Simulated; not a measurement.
# PH+ (quartet): one geometry, many settings

Aim: run PH+ (quartet) at one geometry under a spread of methods and options, and see what each costs and gives.

Method: the settings change from run to run; program: unnamed code, Gaussian basis.

19 further runs of the same task are left out: 7 that didn't finish, 12 set aside as unsound or not needed.

## 1. What is computed

The geometry is a PBE0/def2-TZVP stationary point (not a proven minimum) of the parent state, kept for this charge and spin.

2 atoms, charge 1, spin multiplicity 4.

Atoms are counted from 1 here; the program's logs count them from 0.

Bond lengths: P1–H2 1.428 Å.

## 2. NEVPT4(SD)(3,9)/6-31G

The input, in.yaml:

```yaml
crystal:
  periodic: [false, false, false]
  atoms:
    - {symbol: P, position_ang: [0.000000, 0.000000, 0.000000]}
    - {symbol: H, position_ang: [0.000000, 0.000000, 1.428200]}
basis:
  gaussian: {orbitals: 6-31G}
total_charge: 1
magnetization: {spin_polarized: false, initial_magnetization: 3}
correlation: {method: fic_nevpt4_sd, electrons: valence, active_space: {window: {electrons: 3, orbitals: 9}}}
scf: {lower_state_search: off}
```

Started as:

```console
> dft run in.yaml --threads 1 --pin off --events-out ev --progress --plain --max-ram 2393MiB
```

Standard output:

```text
Functional definition: HF
  name "HF"
  cite "Fock, Z. Phys. 61, 126 (1930) doi:10.1007/BF01340294"
  parent pbe
  exchange = exact_x
  correlation = 0
these checks for a lower state are left out or cut short: stability, starts, cluster_reference, orbital_swaps, neighbouring_geometries, increment
172 factors; integrals over basis functions are off by at most 2.5e-4 eV
mean field evaluation 1: about -9274.7417 eV, gradient 6.1e0 eV
mean field evaluation 2: about -9274.7471 eV, gradient 6.2e0 eV
mean field evaluation 4: about -9275.1960 eV, gradient 7.8e-1 eV
mean field evaluation 8: about -9275.2192 eV, gradient 2.0e-5 eV
mean field -9275.21923046 eV, -340.8580197500 hartree, gradient 1.2e-6 eV, S^2 3.750000; 0 other end points of the search recorded, 0 dependent functions left out
reference -9275.21923046 eV, -340.8580197500 hartree; 9, 6 occupied and 6, 9 virtual orbitals, 172 factors
state -9275.27708181 eV, -340.8601457480 hartree
state -9275.27708181 eV, -340.8601457480 hartree; corrected -9275.98801845 eV, -340.8862721877 hartree
Total energy: -9275.98801845 eV, -340.8862721877 hartree
Checks for a lower state left out: stability, starts, cluster_reference, orbital_swaps, neighbouring_geometries, increment
```

Wall time 0.78 s (1 thread of Arm Neoverse V2, shared host); peak memory 0.28 GiB.

From the report: 20 determinants; active occupations 1.00, 1.00, 1.00, 0.00, 0.00, 0.00, 0.00, 0.00, 0.00.

## 3. CISDT/6-31G

The input, in.yaml:

```yaml
crystal:
  periodic: [false, false, false]
  atoms:
    - {symbol: P, position_ang: [0.000000, 0.000000, 0.000000]}
    - {symbol: H, position_ang: [0.000000, 0.000000, 1.428200]}
basis:
  gaussian: {orbitals: 6-31G}
total_charge: 1
magnetization: {spin_polarized: false, initial_magnetization: 3}
correlation: {active_space: {ras: {orbitals: [1, 3, 6], electrons: 5, max_holes: 3, max_particles: 3}, fixed_orbitals: true}}
```

Launched as before.

Standard output:

```text
Functional definition: HF
  name "HF"
  cite "Fock, Z. Phys. 61, 126 (1930) doi:10.1007/BF01340294"
  parent pbe
  exchange = exact_x
  correlation = 0
172 factors; integrals over basis functions are off by at most 2.5e-4 eV
mean field evaluation 1: about -9274.7417 eV, gradient 6.1e0 eV
mean field evaluation 2: about -9274.7471 eV, gradient 6.2e0 eV
mean field evaluation 4: about -9275.1960 eV, gradient 7.8e-1 eV
mean field evaluation 8: about -9275.2192 eV, gradient 2.0e-5 eV
mean field -9275.21923046 eV, -340.8580197500 hartree, gradient 1.2e-6 eV, S^2 3.750000; 0 other end points of the search recorded, 0 dependent functions left out
reference -9275.21923046 eV, -340.8580197500 hartree; 9, 6 occupied and 6, 9 virtual orbitals, 172 factors
state -9276.04784293 eV, -340.8884706965 hartree
Total energy: -9276.04784293 eV, -340.8884706965 hartree
```

Run time: 0.15 s. Hardware: 1 thread of Arm Neoverse V2, shared host.

From the report: 396 determinants.

## 4. CCSDT(Q)/B on ROHF/6-31G

Edit in.yaml of step 3 so:

```diff
@@ -9,2 +9,3 @@
 magnetization: {spin_polarized: false, initial_magnetization: 3}
-correlation: {active_space: {ras: {orbitals: [1, 3, 6], electrons: 5, max_holes: 3, max_particles: 3}, fixed_orbitals: true}}
+correlation: {method: ccsdt_q_b, electrons: outside_noble_gas}
+output: {forces: true}
```

Launched as before.

Standard output (excerpt; [...] marks lines left out):

```text
Functional definition: HF
  name "HF"
  cite "Fock, Z. Phys. 61, 126 (1930) doi:10.1007/BF01340294"
  parent pbe
[...]
279 factors; integrals over basis functions are off by at most 3.8e-8 eV
[...]
mean field -9275.21927146 eV, -340.8580212567 hartree, gradient 1.2e-6 eV, S^2 3.750000; 0 other end points of the search recorded, 0 dependent functions left out
5 core orbitals not correlated: weight in the atoms' cores, before any rotation towards them, 1.000 or more for the frozen orbitals, at most 0.000 for the correlated occupied ones
reference -9275.21927146 eV, -340.8580212567 hartree; 4, 1 occupied and 6, 9 virtual orbitals, 279 factors
second order -0.53762030 eV of doubles, -0.01154529 eV of singles
cycle   1  -0.71472403 eV  change   -1.7e-1 eV  update   3.8e-2
[...]
cycle  10  -0.82979002 eV  change    2.0e-7 eV  update   5.2e-7
perturbative correction -0.00002878 eV, -0.0000010578 hartree
[...]
Total energy: -9276.04909026 eV, -340.8885165353 hartree
Atom 0 at     0.000000     0.000000     0.000000 Å, force    -0.000000     0.000000    -0.796895 eV/Å
Atom 1 at     0.000000     0.000000     1.428200 Å, force     0.000000     0.000000     0.796895 eV/Å
Dipole moment:     0.000000    -0.000000     0.116983 e Å
```

It took 1.8 s on 1 thread of Arm Neoverse V2, shared host.

From the report: correlation -0.8298 eV; T1 0.010; largest double amplitude 0.09.

## 5. CASCI(5,5)/cc-pVDZ

The input, in.yaml:

```yaml
crystal:
  periodic: [false, false, false]
  atoms:
    - {symbol: P, position_ang: [0.000000, 0.000000, 0.000000]}
    - {symbol: H, position_ang: [0.000000, 0.000000, 1.428200]}
basis:
  gaussian: {orbitals: cc-pVDZ}
total_charge: 1
magnetization: {spin_polarized: false, initial_magnetization: 3}
correlation: {active_space: {window: {electrons: 5, orbitals: 5}, fixed_orbitals: true, states: [{multiplicity: 4, weights: [1, 1]}]}}
output: {forces: true}
```

Launched as before.

Standard output (excerpt; [...] marks lines left out):

```text
Functional definition: HF
  name "HF"
  cite "Fock, Z. Phys. 61, 126 (1930) doi:10.1007/BF01340294"
  parent pbe
[...]
396 factors; integrals over basis functions are off by at most 1.5e-7 eV
[...]
mean field -9276.17446998 eV, -340.8931241549 hartree, gradient 2.1e-6 eV, S^2 3.750000; 0 other end points of the search recorded, 0 dependent functions left out
reference -9276.17446998 eV, -340.8931241549 hartree; 9, 6 occupied and 14, 17 virtual orbitals, 396 factors
state -9276.39476678 eV, -340.9012199129 hartree
state -9269.05822430 eV, -340.6316069498 hartree
[...]
Total energy: -9272.72649554 eV, -340.7664134314 hartree
Atom 0 at     0.000000     0.000000     0.000000 Å, force    -0.000000     0.000000    -4.794028 eV/Å
Atom 1 at     0.000000     0.000000     1.428200 Å, force     0.000000     0.000000     4.794028 eV/Å
Dipole moment:    -0.000000    -0.000000     0.316849 e Å
```

Run time: 0.24 s. Hardware: 1 thread of Arm Neoverse V2, shared host.

From the report: 11 determinants; active occupations (of the averaged states) 1.55, 1.37, 1.00, 1.00, 0.08.

## 6. MRCISD+Q(relaxed)(5,7)/def2-SVP

The input, in.yaml:

```yaml
crystal:
  periodic: [false, false, false]
  atoms:
    - {symbol: P, position_ang: [0.000000, 0.000000, 0.000000]}
    - {symbol: H, position_ang: [0.000000, 0.000000, 1.428200]}
basis:
  gaussian: {orbitals: def2-SVP}
total_charge: 1
magnetization: {spin_polarized: false, initial_magnetization: 3}
correlation: {method: fic_mrcisd_q_relaxed, electrons: outside_noble_gas, active_space: {window: {electrons: 5, orbitals: 7}}}
```

Same command.

Standard output (excerpt; [...] marks lines left out):

```text
Functional definition: HF
  name "HF"
  cite "Fock, Z. Phys. 61, 126 (1930) doi:10.1007/BF01340294"
  parent pbe
[...]
211 factors; integrals over basis functions are off by at most 1.4e-3 eV
[...]
mean field -9273.18071702 eV, -340.7831057627 hartree, gradient 1.8e-6 eV, S^2 3.750000; 0 other end points of the search recorded, 0 dependent functions left out
reference -9273.18071702 eV, -340.7831057627 hartree; 9, 6 occupied and 14, 17 virtual orbitals, 211 factors
state -9274.20010487 eV, -340.8205675753 hartree
contracted CI cycle   1: correlation 0.00000000 eV, 0.0000000000 hartree, residual 7.73e0 eV
contracted CI cycle   2: correlation -1.09804187 eV, -0.0403522945 hartree, residual 1.49e0 eV
contracted CI cycle   3: correlation -1.13471873 eV, -0.0417001440 hartree, residual 5.13e-1 eV
contracted CI cycle   4: correlation -1.13984255 eV, -0.0418884413 hartree, residual 1.74e-1 eV
contracted CI cycle   5: correlation -1.14052648 eV, -0.0419135752 hartree, residual 7.37e-2 eV
contracted CI cycle   6: correlation -1.14064521 eV, -0.0419179384 hartree, residual 2.90e-2 eV
contracted CI cycle   7: correlation -1.14066106 eV, -0.0419185209 hartree, residual 9.18e-3 eV
contracted CI cycle   8: correlation -1.14066246 eV, -0.0419185721 hartree, residual 2.93e-3 eV
contracted CI cycle   9: correlation -1.14066259 eV, -0.0419185771 hartree, residual 1.04e-3 eV
state -9274.20010487 eV, -340.8205675753 hartree; corrected -9275.36822412 eV, -340.8634951659 hartree
Total energy: -9275.36822412 eV, -340.8634951659 hartree
```

Wall time 1.5 s (1 thread of Arm Neoverse V2, shared host).

From the report: 245 determinants; active occupations 1.96, 1.00, 1.00, 1.00, 0.03, 0.01, 0.01.

## 7. CCSD on UHF/pcseg-2

The input, in.yaml:

```yaml
crystal:
  periodic: [false, false, false]
  atoms:
    - {symbol: P, position_ang: [0.000000, 0.000000, 0.000000]}
    - {symbol: H, position_ang: [0.000000, 0.000000, 1.428200]}
basis:
  gaussian: {orbitals: pcseg-2}
total_charge: 1
magnetization: {spin_polarized: true, initial_magnetization: 3}
correlation: {method: ccsd, electrons: valence}
output: {forces: true}
```

Same command.

Standard output (excerpt; [...] marks lines left out):

```text
Functional definition: HF
  name "HF"
  cite "Fock, Z. Phys. 61, 126 (1930) doi:10.1007/BF01340294"
  parent pbe
[...]
292 factors; integrals over basis functions are off by at most 9.0e-4 eV
[...]
mean field -9276.33047643 eV, -340.8988572861 hartree, gradient 9.4e-6 eV, S^2 3.753363; 0 other end points of the search recorded, 0 dependent functions left out
5 core orbitals not correlated: weight in the atoms' cores, before any rotation towards them, 1.000 or more for the frozen orbitals, at most 0.000 for the correlated occupied ones
reference -9276.33047643 eV, -340.8988572861 hartree; 4, 1 occupied and 39, 42 virtual orbitals, 292 factors
second order -1.90573050 eV of doubles, -0.00000000 eV of singles
cycle   1  -2.24637082 eV  change   -3.4e-1 eV  update   5.0e-2
[...]
cycle  10  -2.42206367 eV  change    2.8e-6 eV  update   2.4e-6
[...]
Total energy: -9278.75254010 eV, -340.9878664842 hartree
Atom 0 at     0.000000     0.000000     0.000000 Å, force     0.000000    -0.000000    -0.650598 eV/Å
Atom 1 at     0.000000     0.000000     1.428200 Å, force    -0.000000    -0.000000     0.650598 eV/Å
Dipole moment:     0.000000    -0.000000     0.160655 e Å
```

Run time: 1.2 s. Hardware: 1 thread of Arm Neoverse V2, shared host.

From the report: ⟨S²⟩ of the determinant 3.753 (pure quartet: 3.75); correlation -2.4221 eV; T1 0.028; largest double amplitude 0.07.

## 8. CCSD(T) on UHF/cc-pVTZ

The input, in.yaml:

```yaml
crystal:
  periodic: [false, false, false]
  atoms:
    - {symbol: P, position_ang: [0.000000, 0.000000, 0.000000]}
    - {symbol: H, position_ang: [0.000000, 0.000000, 1.428200]}
basis:
  gaussian: {orbitals: cc-pVTZ}
total_charge: 1
magnetization: {spin_polarized: true, initial_magnetization: 3}
correlation: {method: ccsd_t, electrons: all, diis_vectors: 2}
scf: {lower_state_search: off}
output: {forces: true}
```

The command is unchanged.

Standard output (excerpt; [...] marks lines left out):

```text
Functional definition: HF
  name "HF"
  cite "Fock, Z. Phys. 61, 126 (1930) doi:10.1007/BF01340294"
  parent pbe
[...]
268 factors; integrals over basis functions are off by at most 1.1e-3 eV
[...]
mean field -9276.51242701 eV, -340.9055438466 hartree, gradient 2.4e-6 eV, S^2 3.753562; 0 other end points of the search recorded, 0 dependent functions left out
reference -9276.51242701 eV, -340.9055438466 hartree; 9, 6 occupied and 39, 42 virtual orbitals, 268 factors
second order -3.06787303 eV of doubles, -0.00000000 eV of singles
cycle   1  -3.40901265 eV  change   -3.4e-1 eV  update   5.2e-2
[...]
cycle  12  -3.60068852 eV  change    1.5e-6 eV  update   1.1e-6
perturbative correction -0.11103987 eV, -0.0040806399 hartree
[...]
Total energy: -9280.22415540 eV, -341.0419473489 hartree
Atom 0 at     0.000000     0.000000     0.000000 Å, force    -0.000000    -0.000000    -0.827432 eV/Å
Atom 1 at     0.000000     0.000000     1.428200 Å, force    -0.000000    -0.000000     0.827432 eV/Å
Dipole moment:     0.000000     0.000000     0.167909 e Å
Checks for a lower state left out: starts, cluster_reference, orbital_swaps, neighbouring_geometries, increment
```

Run time: 6.5 s. Hardware: 1 thread of Arm Neoverse V2, shared host.

From the report: ⟨S²⟩ of the determinant 3.754 (pure quartet: 3.75); correlation -3.7117 eV; T1 0.018; largest double amplitude 0.07.

## 9. NEVPT2(3,10)/aug-cc-pVDZ

The input, in.yaml:

```yaml
crystal:
  periodic: [false, false, false]
  atoms:
    - {symbol: P, position_ang: [0.000000, 0.000000, 0.000000]}
    - {symbol: H, position_ang: [0.000000, 0.000000, 1.428200]}
basis:
  gaussian: {orbitals: aug-cc-pVDZ}
total_charge: 1
magnetization: {spin_polarized: false, initial_magnetization: 3}
correlation: {method: sc_nevpt2, electrons: outside_noble_gas, active_space: {window: {electrons: 3, orbitals: 10}}}
accuracy: high
```

Same command.

Standard output:

```text
Functional definition: HF
  name "HF"
  cite "Fock, Z. Phys. 61, 126 (1930) doi:10.1007/BF01340294"
  parent pbe
  exchange = exact_x
  correlation = 0
602 factors; integrals over basis functions are off by at most 3.7e-9 eV
mean field evaluation 1: about -9275.6798 eV, gradient 6.2e0 eV
mean field evaluation 2: about -9275.6814 eV, gradient 6.2e0 eV
mean field evaluation 4: about -9276.1637 eV, gradient 9.7e-1 eV
mean field evaluation 8: about -9276.2019 eV, gradient 2.2e-3 eV
mean field -9276.20186614 eV, -340.8941309453 hartree, gradient 7.9e-9 eV, S^2 3.750000; 0 other end points of the search recorded, 0 dependent functions left out
reference -9276.20186614 eV, -340.8941309453 hartree; 9, 6 occupied and 27, 30 virtual orbitals, 602 factors
state -9276.66755056 eV, -340.9112445320 hartree
state -9276.66755056 eV, -340.9112445320 hartree; corrected -9277.95248760 eV, -340.9584650973 hartree
Total energy: -9277.95248760 eV, -340.9584650973 hartree
```

Wall time 3 s (1 thread of Arm Neoverse V2, shared host).

From the report: 36 determinants; active occupations 0.99, 0.99, 0.99, 0.01, 0.01, 0.01, 0.00, 0.00, 0.00, 0.00.

## 10. CASSCF(5,9)/6-31++G**

The input, in.yaml:

```yaml
crystal:
  periodic: [false, false, false]
  atoms:
    - {symbol: P, position_ang: [0.000000, 0.000000, 0.000000]}
    - {symbol: H, position_ang: [0.000000, 0.000000, 1.428200]}
basis:
  gaussian: {orbitals: "6-31++G**"}
total_charge: 1
magnetization: {spin_polarized: false, initial_magnetization: 3}
correlation: {active_space: {window: {electrons: 5, orbitals: 9}}}
```

The command is unchanged.

Standard output:

```text
Functional definition: HF
  name "HF"
  cite "Fock, Z. Phys. 61, 126 (1930) doi:10.1007/BF01340294"
  parent pbe
  exchange = exact_x
  correlation = 0
253 factors; integrals over basis functions are off by at most 7.5e-4 eV
mean field evaluation 1: about -9275.1640 eV, gradient 6.7e0 eV
mean field evaluation 2: about -9275.1680 eV, gradient 6.7e0 eV
mean field evaluation 4: about -9275.6630 eV, gradient 9.1e-1 eV
mean field evaluation 8: about -9275.6953 eV, gradient 1.1e-3 eV
mean field -9275.69526049 eV, -340.8755135309 hartree, gradient 2.5e-6 eV, S^2 3.750000; 0 other end points of the search recorded, 0 dependent functions left out
reference -9275.69526049 eV, -340.8755135309 hartree; 9, 6 occupied and 20, 23 virtual orbitals, 253 factors
state -9277.13591855 eV, -340.9284567380 hartree
Total energy: -9277.13591855 eV, -340.9284567380 hartree
```

It took 5.5 s on 1 thread of Arm Neoverse V2, shared host.

From the report: 1,134 determinants; active occupations 1.96, 1.00, 0.99, 0.99, 0.03, 0.01, 0.01, 0.01, 0.01.

## 11. All runs side by side

```tsv
level	correlated	functions	energy (eV)	time
NEVPT4(SD)(3,9)/6-31G	valence	15	-9275.9880	0.78 s
CISDT/6-31G	outside noble gas	15	-9276.0478	0.15 s
CCSDT(Q)/B on ROHF/6-31G	outside noble gas	15	-9276.0491	1.8 s
CASCI(5,5)/cc-pVDZ (mean of several states)		23	-9272.7265	0.24 s
MRCISD+Q(relaxed)(5,7)/def2-SVP	outside noble gas	23	-9275.3682	1.5 s
CCSD on UHF/pcseg-2	valence	48	-9278.7525	1.2 s
CCSD(T) on UHF/cc-pVTZ	all	48	-9280.2242	6.5 s
NEVPT2(3,10)/aug-cc-pVDZ	outside noble gas	36	-9277.9525	3 s
CASSCF(5,9)/6-31++G**		29	-9277.1359	5.5 s
```

## 12. Outcome

| quantity | value |
| --- | --- |
| runs | 9 |
| quickest | CISDT/6-31G, 0.15 s |
| slowest | CCSD(T) on UHF/cc-pVTZ, 6.5 s |

**Reading.** Total energies in different bases, with other cores or another treatment of relativity can't be set against each other. CCSD(T) on UHF/cc-pVTZ took 43 times as long as CISDT/6-31G; the jobs differ in more than the method.
